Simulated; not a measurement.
**SiH3O+ (triplet): correlated methods under varied settings**

Aim: run SiH3O+ (triplet) at one geometry under a spread of methods and options, and see what each costs and gives.

The runs use an electronic-structure code, Gaussian basis; the settings change from run to run.

23 further runs of the same task are left out: 3 for a known fault of the program, 9 that didn't finish, 11 set aside as unsound or not needed.

## Step 1: What is computed

The geometry is a PBE0/def2-TZVP stationary point (not a proven minimum) of the parent state, kept for this charge and spin.

5 atoms, charge 1, spin multiplicity 3.

Atoms are counted from 1 here; the program's logs count them from 0.

Bond lengths: Si1–O2 1.657 Å, Si1–H3 1.493 Å, Si1–H4 1.485 Å, Si1–H5 1.485 Å. Angles: O2–Si1–H3 100.6°, O2–Si1–H4 112.5°, O2–Si1–H5 112.5°, H3–Si1–H4 110.4°, H3–Si1–H5 110.4°, H4–Si1–H5 110.2°.

## Step 2: HF/STO-3G

Contents of in.yaml:

```yaml
crystal:
  periodic: [false, false, false]
  atoms:
    - {symbol: Si, position_ang: [0.004053, 0.000000, 0.532729]}
    - {symbol: O, position_ang: [-0.021964, 0.000002, -1.124355]}
    - {symbol: H, position_ang: [1.476262, -0.000114, 0.783135]}
    - {symbol: H, position_ang: [-0.620188, 1.217950, 1.110025]}
    - {symbol: H, position_ang: [-0.620376, -1.217854, 1.110025]}
basis:
  gaussian: {orbitals: STO-3G}
total_charge: 1
magnetization: {spin_polarized: true, initial_magnetization: 2}
hamiltonian: {xc: hf}
scf: {lower_state_search: off}
output: {orbitals: {seedname: orbitals}}
```

Launch:

```
$ dft run in.yaml --threads 1 --pin off --events-out ev --progress --plain --max-ram 2393MiB
```

The log of the run:

```text
Functional definition: HF
  name "HF"
  cite "Fock, Z. Phys. 61, 126 (1930) doi:10.1007/BF01340294"
  parent pbe
  exchange = exact_x
  correlation = 0
these checks for a lower state are left out or cut short: stability, starts, cluster_reference, orbital_swaps, neighbouring_geometries, increment
201 factors; integrals over basis functions are off by at most 2.9e-5 eV
mean field evaluation 1: about -9803.5898 eV, gradient 3.5e1 eV
mean field evaluation 2: about -9803.6115 eV, gradient 3.5e1 eV
mean field evaluation 4: about -9818.6542 eV, gradient 1.4e1 eV
mean field evaluation 8: about -9820.9451 eV, gradient 3.7e-1 eV
mean field evaluation 16: about -9820.9447 eV, gradient 2.3e-6 eV
mean field -9820.94472193 eV, -360.9130616553 hartree, gradient 2.3e-6 eV, S^2 2.013934; 0 other end points of the search recorded, 0 dependent functions left out
reference -9820.94472193 eV, -360.9130616553 hartree; 13, 11 occupied and 4, 6 virtual orbitals, 201 factors
Total energy: -9820.94472193 eV, -360.9130616553 hartree
Checks for a lower state left out: stability, starts, cluster_reference, orbital_swaps, neighbouring_geometries, increment
```

Run time: 0.06 s. Hardware: 1 thread of Arm Neoverse V2, shared host.

From the report: ⟨S²⟩ of the determinant 2.014 (pure triplet: 2.00).

## Step 3: BCCD on UHF/6-31G*

Edit in.yaml of step 2 so:

```diff
@@ -9,7 +9,7 @@
 basis:
-  gaussian: {orbitals: STO-3G}
+  gaussian: {orbitals: "6-31G*"}
 total_charge: 1
 magnetization: {spin_polarized: true, initial_magnetization: 2}
-hamiltonian: {xc: hf}
-scf: {lower_state_search: off}
-output: {orbitals: {seedname: orbitals}}
+correlation: {method: bccd, electrons: all}
+scf: {omitted_lower_state_checks: [cluster_reference]}
+output: {forces: true}
```

Launched as before.

The log of the run (excerpt; [...] marks lines left out):

```text
Functional definition: HF
  name "HF"
  cite "Fock, Z. Phys. 61, 126 (1930) doi:10.1007/BF01340294"
  parent pbe
[...]
387 factors; integrals over basis functions are off by at most 1.3e-3 eV
[...]
mean field -9935.03309736 eV, -365.1057321206 hartree, gradient 6.9e-6 eV, S^2 2.030542; 0 other end points of the search recorded, 0 dependent functions left out
reference -9935.03309736 eV, -365.1057321206 hartree; 13, 11 occupied and 27, 29 virtual orbitals, 387 factors
second order -5.25098542 eV of doubles, -0.00000000 eV of singles
cycle   1  -5.98879821 eV  change   -7.4e-1 eV  update   1.1e-1
[...]
cycle  21  -6.55169653 eV  change   -4.6e-7 eV  update   5.8e-7
[...]
Total energy: -9941.58479388 eV, -365.3465025270 hartree
Atom 0 at     0.004053     0.000000     0.532729 Å, force    -0.234451     0.000018     2.652873 eV/Å
Atom 1 at    -0.021964     0.000002    -1.124355 Å, force    -0.064506     0.000005    -1.681341 eV/Å
Atom 2 at     1.476262    -0.000114     0.783135 Å, force     0.592330    -0.000046    -0.269230 eV/Å
Atom 3 at    -0.620188     1.217950     1.110025 Å, force    -0.146654     0.422756    -0.351151 eV/Å
Atom 4 at    -0.620376    -1.217854     1.110025 Å, force    -0.146719    -0.422733    -0.351151 eV/Å
Dipole moment:     0.013869    -0.000001     0.361055 e Å
Checks for a lower state left out: cluster_reference
```

Wall time 9.5 s (1 thread of Arm Neoverse V2, shared host).

From the report: ⟨S²⟩ of the determinant 2.031 (pure triplet: 2.00); correlation -6.5517 eV; largest double amplitude 0.08.

## Step 4: BCCD(T)/cc-pVDZ

Edit in.yaml of step 3 so:

```diff
@@ -9,7 +9,6 @@
 basis:
-  gaussian: {orbitals: "6-31G*"}
+  gaussian: {orbitals: cc-pVDZ}
 total_charge: 1
-magnetization: {spin_polarized: true, initial_magnetization: 2}
-correlation: {method: bccd, electrons: all}
-scf: {omitted_lower_state_checks: [cluster_reference]}
-output: {forces: true}
+magnetization: {spin_polarized: false, initial_magnetization: 2}
+hamiltonian: {xc: {name: B3LYP}, pseudopotentials: {relativity: scalar}}
+correlation: {method: bccd_t, electrons: valence, diis_vectors: 2}
```

The command is unchanged.

The log of the run (excerpt; [...] marks lines left out):

```text
Functional definition: B3LYP
  name "B3LYP"
  cite "Stephens, Devlin, Chabalowski & Frisch, J. Phys. Chem. 98, 11623 (1994) doi:10.1021/j100096a001"
  cite "Becke, Phys. Rev. A 38, 3098 (1988) doi:10.1103/PhysRevA.38.3098"
  cite "Lee, Yang & Parr, Phys. Rev. B 37, 785 (1988) doi:10.1103/PhysRevB.37.785"
  cite "Vosko, Wilk & Nusair, Can. J. Phys. 58, 1200 (1980) doi:10.1139/p80-159"
[...]
438 factors; integrals over basis functions are off by at most 1.1e-3 eV
[...]
mean field -9977.21536834 eV, -366.6559019870 hartree, gradient 5.8e-6 eV, S^2 2.000000; 3 other end points of the search recorded, 0 dependent functions left out
[...]
6 core orbitals not correlated: weight in the atoms' cores, before any rotation towards them, 1.000 or more for the frozen orbitals, at most 0.000 for the correlated occupied ones
reference -9949.96165900 eV, -365.6543466419 hartree; 7, 5 occupied and 34, 36 virtual orbitals, 438 factors
second order -7.65037468 eV of doubles, -0.86614002 eV of singles
cycle   1  -8.08448290 eV  change   -7.0e-2 eV  update   1.3e-1
[...]
cycle  21  -8.61731198 eV  change   -1.4e-5 eV  update   1.3e-5
perturbative correction -0.27234809 eV, -0.0100086078 hartree
WARN: these amplitudes may be one of several solutions (largest doubles amplitude 0.07, level shift 1.93 eV)
Total energy: -9958.85131907 eV, -365.9810356238 hartree
Relativity: scalar
```

Wall time 4.5 s (1 thread of Arm Neoverse V2, shared host).

From the report: correlation -8.8897 eV; largest double amplitude 0.07. The report flags that the cluster equations may have other roots.

## Step 5: CCSDTQ on ROHF/STO-3G

Edit in.yaml of step 4 so:

```diff
@@ -9,6 +9,6 @@
 basis:
-  gaussian: {orbitals: cc-pVDZ}
+  gaussian: {orbitals: STO-3G}
 total_charge: 1
 magnetization: {spin_polarized: false, initial_magnetization: 2}
-hamiltonian: {xc: {name: B3LYP}, pseudopotentials: {relativity: scalar}}
-correlation: {method: bccd_t, electrons: valence, diis_vectors: 2}
+correlation: {method: ccsdtq, electrons: outside_noble_gas}
+output: {forces: true}
```

Launched as before.

The log of the run (excerpt; [...] marks lines left out):

```text
Functional definition: HF
  name "HF"
  cite "Fock, Z. Phys. 61, 126 (1930) doi:10.1007/BF01340294"
  parent pbe
[...]
289 factors; integrals over basis functions are off by at most 4.4e-8 eV
[...]
mean field -9820.84819424 eV, -360.9095143285 hartree, gradient 1.7e-6 eV, S^2 2.000000; 4 other end points of the search recorded, 0 dependent functions left out
[...]
determinant -9820.84819424 eV, -360.9095143285 hartree, with singles and doubles -9823.04057812 eV, -360.9900829498 hartree
determinant -9818.84442233 eV, -360.8358770688 hartree, with singles and doubles -9820.76695363 eV, -360.9065287909 hartree
determinant -9818.75213639 eV, -360.8324856231 hartree, with singles and doubles -9820.65932723 eV, -360.9025735938 hartree
6 core orbitals not correlated: weight in the atoms' cores, before any rotation towards them, 1.000 or more for the frozen orbitals, at most 0.000 for the correlated occupied ones
reference -9820.84819424 eV, -360.9095143285 hartree; 7, 5 occupied and 4, 6 virtual orbitals, 289 factors
second order -1.32899454 eV of doubles, -0.04750134 eV of singles
cycle   1  -1.81382072 eV  change   -4.4e-1 eV  update   6.7e-2
[...]
cycle  20  -2.25271199 eV  change   -7.0e-8 eV  update   4.8e-7
[...]
Total energy: -9823.10090624 eV, -360.9922999672 hartree
Atom 0 at     0.004053     0.000000     0.532729 Å, force     0.789246    -0.000061     7.268957 eV/Å
Atom 1 at    -0.021964     0.000002    -1.124355 Å, force    -0.354034     0.000028    -5.322606 eV/Å
Atom 2 at     1.476262    -0.000114     0.783135 Å, force    -0.458718     0.000035    -0.414148 eV/Å
Atom 3 at    -0.620188     1.217950     1.110025 Å, force     0.011742    -0.137448    -0.766101 eV/Å
Atom 4 at    -0.620376    -1.217854     1.110025 Å, force     0.011764     0.137446    -0.766101 eV/Å
Dipole moment:    -0.044685     0.000003    -0.039916 e Å
```

Run time: 1.7 min. Hardware: 1 thread of Arm Neoverse V2, shared host; peak memory 0.89 GiB.

From the report: correlation -2.2527 eV; T1 0.035; largest double amplitude 0.06.

## Step 6: The runs in one table

 † marks a result that the program doubts.

| level | correlated | functions | energy (eV) | time |
| --- | --- | --- | --- | --- |
| HF/STO-3G |  | 17 | -9820.9447 | 0.06 s |
| BCCD on UHF/6-31G* | all | 40 | -9941.5848 | 9.5 s |
| BCCD(T)/cc-pVDZ (on B3LYP orbitals, relativity set) † | valence | 47 | -9958.8513 | 4.5 s |
| CCSDTQ on ROHF/STO-3G | outside noble gas | 17 | -9823.1009 | 1.7 min |

## Step 7: Summary of results

| quantity | value |
| --- | --- |
| runs | 4 |
| quickest | HF/STO-3G, 0.06 s |
| slowest | CCSDTQ on ROHF/STO-3G, 1.7 min |

Total energies in different bases, with other cores or another treatment of relativity can't be set against each other. CCSDTQ on ROHF/STO-3G took 1667 times as long as HF/STO-3G; the jobs differ in more than the method.
